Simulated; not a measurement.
# SiNO (doublet): one geometry, many settings at a displaced geometry (v2)

Aim: run SiNO (doublet) at one geometry under a spread of methods and options, and see what each costs and gives.

Computed with an electronic-structure code, Gaussian basis. Level: the settings change from run to run.

17 further runs of the same task are left out: 2 for a known fault of the program, 8 that didn't finish, 7 set aside as unsound or not needed.

## Step 1: The geometry

The geometry is a PBE0/def2-TZVP stationary point (not a proven minimum) with its atoms shifted at random (size 0.100 Å).

3 atoms, charge 0, spin multiplicity 2.

Atoms are counted from 1 here; the program's logs count them from 0.

Bond lengths: N1–Si2 1.637 Å, Si2–O3 1.520 Å. Angles: N1–Si2–O3 171.2°.

## Step 2: MP2 on UHF/def2-SVP

File in.yaml:

```yaml
crystal:
  periodic: [false, false, false]
  atoms:
    - {symbol: N, position_ang: [0.084376, 0.005225, 1.591298]}
    - {symbol: Si, position_ang: [-0.080498, 0.013599, -0.036909]}
    - {symbol: O, position_ang: [-0.003878, -0.018825, -1.554389]}
basis:
  gaussian: {orbitals: def2-SVP}
magnetization: {spin_polarized: true, initial_magnetization: 1}
hamiltonian: {pseudopotentials: {relativity: none}}
correlation: {method: mp2, electrons: valence}
scf: {lower_state_search: off}
```

Command:

```
$ dft run in.yaml --threads 1 --pin off --events-out ev --progress --plain --max-ram 2393MiB
```

The program printed:

```text
Functional definition: HF
  name "HF"
  cite "Fock, Z. Phys. 61, 126 (1930) doi:10.1007/BF01340294"
  parent pbe
  exchange = exact_x
  correlation = 0
these checks for a lower state are left out or cut short: stability, starts, cluster_reference, orbital_swaps, neighbouring_geometries, increment
434 factors; integrals over basis functions are off by at most 6.7e-4 eV
mean field evaluation 1: about -11368.2665 eV, gradient 3.0e1 eV
mean field evaluation 2: about -11368.2679 eV, gradient 3.0e1 eV
mean field evaluation 4: about -11372.0592 eV, gradient 2.8e0 eV
mean field evaluation 8: about -11372.1322 eV, gradient 2.9e-1 eV
mean field -11372.13960697 eV, -417.9184222429 hartree, gradient 1.9e-6 eV, S^2 0.778371; 0 other end points of the search recorded, 0 dependent functions left out
7 core orbitals not correlated: weight in the atoms' cores, before any rotation towards them, 1.000 or more for the frozen orbitals, at most 0.000 for the correlated occupied ones
reference -11372.13960697 eV, -417.9184222429 hartree; 8, 7 occupied and 31, 32 virtual orbitals, 434 factors
second order -11.13720459 eV of doubles, -0.00000000 eV of singles
Total energy: -11383.27681155 eV, -418.3277069624 hartree
Checks for a lower state left out: stability, starts, cluster_reference, orbital_swaps, neighbouring_geometries, increment
```

Wall time 0.15 s (1 thread of AMD EPYC 9R45, shared host).

From the report: ⟨S²⟩ of the determinant 0.778 (pure doublet: 0.75).

## Step 3: MP2 on UHF/cc-pVDZ

File in.yaml:

```yaml
crystal:
  periodic: [false, false, false]
  atoms:
    - {symbol: N, position_ang: [0.084376, 0.005225, 1.591298]}
    - {symbol: Si, position_ang: [-0.080498, 0.013599, -0.036909]}
    - {symbol: O, position_ang: [-0.003878, -0.018825, -1.554389]}
basis:
  gaussian: {orbitals: cc-pVDZ}
magnetization: {spin_polarized: true, initial_magnetization: 1}
correlation: {method: mp2, electrons: all}
```

The command is unchanged.

The program printed (excerpt; [...] marks lines left out):

```text
Functional definition: HF
  name "HF"
  cite "Fock, Z. Phys. 61, 126 (1930) doi:10.1007/BF01340294"
  parent pbe
[...]
450 factors; integrals over basis functions are off by at most 6.3e-4 eV
[...]
mean field -11377.74931261 eV, -418.1245751229 hartree, gradient 8.1e-9 eV, S^2 0.816667; 12 other end points of the search recorded, 0 dependent functions left out
reference -11377.74931261 eV, -418.1245751229 hartree; 15, 14 occupied and 31, 32 virtual orbitals, 450 factors
second order -11.44302805 eV of doubles, -0.00000000 eV of singles
Total energy: -11389.19234066 eV, -418.5450986475 hartree
```

Run time: 1.1 s. Hardware: 1 thread of AMD EPYC 9R45, shared host.

From the report: ⟨S²⟩ of the determinant 0.817 (pure doublet: 0.75).

## Step 4: CCSDT(Q) on ROHF/6-31G

Edit in.yaml of step 3 so:

```diff
@@ -7,4 +7,4 @@
 basis:
-  gaussian: {orbitals: cc-pVDZ}
-magnetization: {spin_polarized: true, initial_magnetization: 1}
-correlation: {method: mp2, electrons: all}
+  gaussian: {orbitals: 6-31G}
+magnetization: {spin_polarized: false, initial_magnetization: 1}
+correlation: {method: ccsdt_q, electrons: valence}
```

Same command.

The program printed (excerpt; [...] marks lines left out):

```text
Functional definition: HF
  name "HF"
  cite "Fock, Z. Phys. 61, 126 (1930) doi:10.1007/BF01340294"
  parent pbe
[...]
611 factors; integrals over basis functions are off by at most 4.8e-8 eV
[...]
mean field -11373.71604417 eV, -417.9763552416 hartree, gradient 1.2e-9 eV, S^2 0.750000; 10 other end points of the search recorded, 0 dependent functions left out
[...]
determinant -11373.71604417 eV, -417.9763552416 hartree, with singles and doubles -11381.76864696 eV, -418.2722829359 hartree
determinant -11373.71152821 eV, -417.9761892832 hartree, with singles and doubles -11381.76428922 eV, -418.2721227919 hartree
determinant -11371.65695064 eV, -417.9006849501 hartree, with singles and doubles -11379.97599159 eV, -418.2064040662 hartree
determinant -11373.71604417 eV, -417.9763552416 hartree, with singles and doubles -11381.78597605 eV, -418.2729197681 hartree
determinant -11373.71152821 eV, -417.9761892832 hartree, with singles and doubles -11381.78142746 eV, -418.2727526107 hartree
[...]
unrestricted determinant -11373.85605823 eV, -417.9815006636 hartree, S^2 1.2562
7 core orbitals not correlated: weight in the atoms' cores, before any rotation towards them, 1.000 or more for the frozen orbitals, at most 0.000 for the correlated occupied ones
reference -11373.71604417 eV, -417.9763552416 hartree; 8, 7 occupied and 16, 17 virtual orbitals, 611 factors
second order -8.09891323 eV of doubles, -0.01678223 eV of singles
cycle   1  -7.28172730 eV  change    8.3e-1 eV  update   2.1e-1
[...]
cycle  27  -8.54416177 eV  change   -1.0e-6 eV  update   1.6e-6
perturbative correction -0.05951818 eV, -0.0021872530 hartree
Total energy: -11382.31972413 eV, -418.2925346483 hartree
```

Wall time 8 s (1 thread of AMD EPYC 9R45, shared host); peak memory 0.28 GiB.

From the report: correlation -8.6037 eV; T1 0.048; largest double amplitude 0.10.

## Step 5: MP2 on ROHF/STO-3G

Edit in.yaml of step 4 so:

```diff
@@ -7,4 +7,5 @@
 basis:
-  gaussian: {orbitals: 6-31G}
+  gaussian: {orbitals: STO-3G}
 magnetization: {spin_polarized: false, initial_magnetization: 1}
-correlation: {method: ccsdt_q, electrons: valence}
+correlation: {method: mp2, electrons: outside_noble_gas}
+output: {forces: true}
```

Same command.

The program printed (excerpt; [...] marks lines left out):

```text
Functional definition: HF
  name "HF"
  cite "Fock, Z. Phys. 61, 126 (1930) doi:10.1007/BF01340294"
  parent pbe
[...]
233 factors; integrals over basis functions are off by at most 3.3e-5 eV
[...]
mean field -11237.88118047 eV, -412.9845160730 hartree, gradient 2.3e-6 eV, S^2 0.750000; 11 other end points of the search recorded, 0 dependent functions left out
[...]
unrestricted determinant -11239.01752321 eV, -413.0262758981 hartree, S^2 1.8174
7 core orbitals not correlated: weight in the atoms' cores, before any rotation towards them, 1.000 or more for the frozen orbitals, at most 0.000 for the correlated occupied ones
reference -11237.88118047 eV, -412.9845160730 hartree; 8, 7 occupied and 4, 5 virtual orbitals, 233 factors
second order -5.11387350 eV of doubles, -0.02957607 eV of singles
[...]
Total energy: -11243.02463004 eV, -413.1735343583 hartree
Atom 0 at     0.084376     0.005225     1.591298 Å, force     0.216612    -0.010956     2.142794 eV/Å
Atom 1 at    -0.080498     0.013599    -0.036909 Å, force    -0.368794     0.075454     0.879013 eV/Å
Atom 2 at    -0.003878    -0.018825    -1.554389 Å, force     0.152182    -0.064498    -3.021808 eV/Å
Dipole moment:    -0.040961     0.004113    -0.242491 e Å
```

Run time: 0.36 s. Hardware: 1 thread of AMD EPYC 9R45, shared host.

## Step 6: NEVPT2(5,6)/cc-pVDZ

Edit in.yaml of step 5 so:

```diff
@@ -7,5 +7,5 @@
 basis:
-  gaussian: {orbitals: STO-3G}
+  gaussian: {orbitals: cc-pVDZ}
 magnetization: {spin_polarized: false, initial_magnetization: 1}
-correlation: {method: mp2, electrons: outside_noble_gas}
+correlation: {method: sc_nevpt2, electrons: outside_noble_gas, active_space: {window: {electrons: 5, orbitals: 6}, states: [{multiplicity: 2, weights: [0.5, 1, 0.5, 1]}]}}
 output: {forces: true}
```

Launched as before.

The program printed (excerpt; [...] marks lines left out):

```text
Functional definition: HF
  name "HF"
  cite "Fock, Z. Phys. 61, 126 (1930) doi:10.1007/BF01340294"
  parent pbe
[...]
808 factors; integrals over basis functions are off by at most 1.4e-7 eV
[...]
mean field -11377.64091930 eV, -418.1205917423 hartree, gradient 2.4e-10 eV, S^2 0.750000; 6 other end points of the search recorded, 0 dependent functions left out
reference -11377.64091930 eV, -418.1205917423 hartree; 15, 14 occupied and 31, 32 virtual orbitals, 808 factors
state -11379.36723835 eV, -418.1840327973 hartree
state -11379.35830639 eV, -418.1837045537 hartree
state -11377.24156818 eV, -418.1059158592 hartree
state -11375.02589650 eV, -418.0244914269 hartree
state -11379.36723835 eV, -418.1840327973 hartree; corrected -11388.77466864 eV, -418.5297494838 hartree
state -11379.35830639 eV, -418.1837045537 hartree; corrected -11388.77410975 eV, -418.5297289451 hartree
state -11377.24156818 eV, -418.1059158592 hartree; corrected -11386.77364173 eV, -418.4562131012 hartree
state -11375.02589650 eV, -418.0244914269 hartree; corrected -11384.95122950 eV, -418.3892406870 hartree
an earlier search ended where averaged states of different weights were degenerate, so these states were given the mean of their weights and the orbitals were optimised with it; in the result, neighbours among these states lie up to 8.9e-3 eV apart
[...]
Total energy: -11387.16654472 eV, -418.4706520197 hartree
Atom 0 at     0.084376     0.005225     1.591298 Å, force    -0.044867     0.039062     2.488695 eV/Å
Atom 1 at    -0.080498     0.013599    -0.036909 Å, force     0.261328    -0.051512    -0.467031 eV/Å
Atom 2 at    -0.003878    -0.018825    -1.554389 Å, force    -0.216461     0.012449    -2.021664 eV/Å
Dipole moment:    -0.120816     0.024187     0.245554 e Å
```

Run time: 5.5 s. Hardware: 1 thread of AMD EPYC 9R45, shared host.

From the report: 152 determinants; active occupations (of the averaged states) 1.79, 1.39, 1.38, 0.37, 0.04, 0.03.

## Step 7: BCCD on ROHF/cc-pVDZ

File in.yaml:

```yaml
crystal:
  periodic: [false, false, false]
  atoms:
    - {symbol: N, position_ang: [0.084376, 0.005225, 1.591298]}
    - {symbol: Si, position_ang: [-0.080498, 0.013599, -0.036909]}
    - {symbol: O, position_ang: [-0.003878, -0.018825, -1.554389]}
basis:
  gaussian: {orbitals: cc-pVDZ}
magnetization: {spin_polarized: false, initial_magnetization: 1}
correlation: {method: bccd, electrons: outside_noble_gas}
scf: {lower_state_search: off}
```

Same command.

The program printed (excerpt; [...] marks lines left out):

```text
Functional definition: HF
  name "HF"
  cite "Fock, Z. Phys. 61, 126 (1930) doi:10.1007/BF01340294"
  parent pbe
[...]
450 factors; integrals over basis functions are off by at most 6.3e-4 eV
[...]
mean field -11377.64071229 eV, -418.1205841349 hartree, gradient 4.6e-6 eV, S^2 0.750000; 0 other end points of the search recorded, 0 dependent functions left out
7 core orbitals not correlated: weight in the atoms' cores, before any rotation towards them, 1.000 or more for the frozen orbitals, at most 0.000 for the correlated occupied ones
reference -11377.64071229 eV, -418.1205841349 hartree; 8, 7 occupied and 31, 32 virtual orbitals, 450 factors
second order -11.25892154 eV of doubles, -0.05664715 eV of singles
cycle   1  -10.89973926 eV  change    4.2e-1 eV  update   1.5e-1
[...]
cycle  18  -11.49707347 eV  change    1.4e-5 eV  update   1.1e-5
Total energy: -11389.13778576 eV, -418.5430937920 hartree
Checks for a lower state left out: stability, starts, cluster_reference, orbital_swaps, neighbouring_geometries, increment
```

Wall time 0.75 s (1 thread of AMD EPYC 9R45, shared host).

From the report: correlation -11.4971 eV; largest double amplitude 0.07.

## Step 8: BCCD/cc-pVDZ

Edit in.yaml of step 7 so:

```diff
@@ -9,3 +9,3 @@
 magnetization: {spin_polarized: false, initial_magnetization: 1}
-correlation: {method: bccd, electrons: outside_noble_gas}
-scf: {lower_state_search: off}
+hamiltonian: {xc: {name: r2SCAN}, pseudopotentials: {relativity: none}}
+correlation: {method: bccd, electrons: outside_noble_gas, diis_vectors: 12}
```

Launched as before.

The program printed (excerpt; [...] marks lines left out):

```text
Functional definition: r2SCAN
  name "r2SCAN"
  cite "Furness, Kaplan, Ning, Perdew & Sun, J. Phys. Chem. Lett. 11, 8208 (2020) doi:10.1021/acs.jpclett.0c02405"
  cite "Furness, Kaplan, Ning, Perdew & Sun, J. Phys. Chem. Lett. 11, 9248 (2020) doi:10.1021/acs.jpclett.0c03077"
  parent r2scan
[...]
450 factors; integrals over basis functions are off by at most 6.3e-4 eV
[...]
mean field -11408.56943215 eV, -419.2571936254 hartree, gradient 9.0e-7 eV, S^2 0.750000; 5 other end points of the search recorded, 0 dependent functions left out
[...]
7 core orbitals not correlated: weight in the atoms' cores, before any rotation towards them, 1.000 or more for the frozen orbitals, at most 0.000 for the correlated occupied ones
reference -11376.73261030 eV, -418.0872120021 hartree; 8, 7 occupied and 31, 32 virtual orbitals, 450 factors
second order -12.66447782 eV of doubles, -0.70992376 eV of singles
cycle   1  -11.23671372 eV  change     2.1e0 eV  update   2.3e-1
[...]
cycle  16  -12.34805377 eV  change   -8.8e-6 eV  update   1.6e-5
Total energy: -11389.08066406 eV, -418.5409946082 hartree
```

It took 11 s on 1 thread of AMD EPYC 9R45, shared host.

From the report: correlation -12.3481 eV; largest double amplitude 0.07.

## Step 9: CCSD(T) on UHF/6-31G*

File in.yaml:

```yaml
crystal:
  periodic: [false, false, false]
  atoms:
    - {symbol: N, position_ang: [0.084376, 0.005225, 1.591298]}
    - {symbol: Si, position_ang: [-0.080498, 0.013599, -0.036909]}
    - {symbol: O, position_ang: [-0.003878, -0.018825, -1.554389]}
basis:
  gaussian: {orbitals: "6-31G*"}
magnetization: {spin_polarized: true, initial_magnetization: 1}
correlation: {method: ccsd_t, electrons: outside_noble_gas}
```

Same command.

The program printed (excerpt; [...] marks lines left out):

```text
Functional definition: HF
  name "HF"
  cite "Fock, Z. Phys. 61, 126 (1930) doi:10.1007/BF01340294"
  parent pbe
[...]
427 factors; integrals over basis functions are off by at most 1.0e-3 eV
[...]
mean field -11377.25814057 eV, -418.1065248832 hartree, gradient 1.1e-8 eV, S^2 0.823567; 21 other end points of the search recorded, 0 dependent functions left out
determinant -11377.25814057 eV, -418.1065248832 hartree, with singles and doubles -11388.57970149 eV, -418.5225845731 hartree
determinant -11377.24594956 eV, -418.1060768719 hartree, with singles and doubles -11388.58418499 eV, -418.5227493387 hartree
determinant -11375.50609798 eV, -418.0421385058 hartree, with singles and doubles -11385.83590222 eV, -418.4217518098 hartree
determinant -11375.35093338 eV, -418.0364363118 hartree, with singles and doubles -11386.77053760 eV, -418.4560990266 hartree
[...]
determinant -11373.99716809 eV, -417.9866863551 hartree, with singles and doubles -11384.01318525 eV, -418.3547681966 hartree
determinant -11373.95190838 eV, -417.9850230913 hartree, with singles and doubles -11383.83340701 eV, -418.3481614680 hartree
determinant -11377.25814057 eV, -418.1065248832 hartree, with singles and doubles -11388.59362421 eV, -418.5230962238 hartree
determinant -11377.24594956 eV, -418.1060768719 hartree, with singles and doubles -11388.59192079 eV, -418.5230336241 hartree
7 core orbitals not correlated: weight in the atoms' cores, before any rotation towards them, 1.000 or more for the frozen orbitals, at most 0.000 for the correlated occupied ones
reference -11377.24594956 eV, -418.1060768719 hartree; 8, 7 occupied and 34, 35 virtual orbitals, 427 factors
second order -11.07513104 eV of doubles, -0.00000000 eV of singles
cycle   1  -11.34597081 eV  change    4.2e-7 eV  update   3.1e-6
perturbative correction -0.50361962 eV, -0.0185076797 hartree
Total energy: -11389.09553999 eV, -418.5415412884 hartree
```

It took 8.5 s on 1 thread of AMD EPYC 9R45, shared host.

From the report: ⟨S²⟩ of the determinant 0.778 (pure doublet: 0.75); correlation -11.8496 eV; T1 0.033; largest double amplitude 0.07.

## Step 10: CCSD/cc-pVDZ

File in.yaml:

```yaml
crystal:
  periodic: [false, false, false]
  atoms:
    - {symbol: N, position_ang: [0.084376, 0.005225, 1.591298]}
    - {symbol: Si, position_ang: [-0.080498, 0.013599, -0.036909]}
    - {symbol: O, position_ang: [-0.003878, -0.018825, -1.554389]}
basis:
  gaussian: {orbitals: cc-pVDZ}
magnetization: {spin_polarized: false, initial_magnetization: 1}
hamiltonian: {xc: {name: B3LYP}}
correlation: {method: ccsd, electrons: outside_noble_gas}
accuracy: high
scf: {lower_state_search: full}
```

Same command.

The program printed (excerpt; [...] marks lines left out):

```text
Functional definition: B3LYP
  name "B3LYP"
  cite "Stephens, Devlin, Chabalowski & Frisch, J. Phys. Chem. 98, 11623 (1994) doi:10.1021/j100096a001"
  cite "Becke, Phys. Rev. A 38, 3098 (1988) doi:10.1103/PhysRevA.38.3098"
  cite "Lee, Yang & Parr, Phys. Rev. B 37, 785 (1988) doi:10.1103/PhysRevB.37.785"
  cite "Vosko, Wilk & Nusair, Can. J. Phys. 58, 1200 (1980) doi:10.1139/p80-159"
[...]
898 factors; integrals over basis functions are off by at most 3.4e-9 eV
[...]
mean field -11411.35684597 eV, -419.3596291939 hartree, gradient 2.2e-10 eV, S^2 0.750000; 8 other end points of the search recorded, 0 dependent functions left out
[...]
7 core orbitals not correlated: weight in the atoms' cores, before any rotation towards them, 1.000 or more for the frozen orbitals, at most 0.000 for the correlated occupied ones
reference -11376.83412794 eV, -418.0909427066 hartree; 8, 7 occupied and 31, 32 virtual orbitals, 898 factors
second order -12.52900897 eV of doubles, -0.62552859 eV of singles
cycle   1  -11.17056103 eV  change     2.0e0 eV  update   2.2e-1
[...]
cycle  33  -12.20647422 eV  change    1.4e-9 eV  update  8.2e-10
Total energy: -11389.04060216 eV, -418.5395223602 hartree
```

It took 17 s on 1 thread of AMD EPYC 9R45, shared host.

From the report: correlation -12.2065 eV; T1 0.016; largest double amplitude 0.07. The orbitals are Kohn-Sham ones, so correlation energy and T1 don't compare with those on Hartree-Fock orbitals.

## Step 11: All runs side by side

```csv
level,correlated,functions,energy (eV),time
MP2 on UHF/def2-SVP,valence,46,-11383.2768,0.15 s
MP2 on UHF/cc-pVDZ,all,46,-11389.1923,1.1 s
CCSDT(Q) on ROHF/6-31G,valence,31,-11382.3197,8 s
MP2 on ROHF/STO-3G,outside noble gas,19,-11243.0246,0.36 s
"NEVPT2(5,6)/cc-pVDZ (mean of several states)",outside noble gas,46,-11387.1665,5.5 s
BCCD on ROHF/cc-pVDZ,outside noble gas,46,-11389.1378,0.75 s
BCCD/cc-pVDZ (on r2SCAN orbitals),outside noble gas,46,-11389.0807,11 s
CCSD(T) on UHF/6-31G*,outside noble gas,49,-11389.0955,8.5 s
CCSD/cc-pVDZ (on B3LYP orbitals),outside noble gas,46,-11389.0406,17 s
```

## Step 12: Results

| quantity | value |
| --- | --- |
| runs | 9 |
| quickest | MP2 on UHF/def2-SVP, 0.15 s |
| slowest | CCSD/cc-pVDZ (on B3LYP orbitals), 17 s |

In words: Total energies in different bases, with other cores or another treatment of relativity can't be set against each other. CCSD/cc-pVDZ (on B3LYP orbitals) took 114 times as long as MP2 on UHF/def2-SVP; the jobs differ in more than the method.
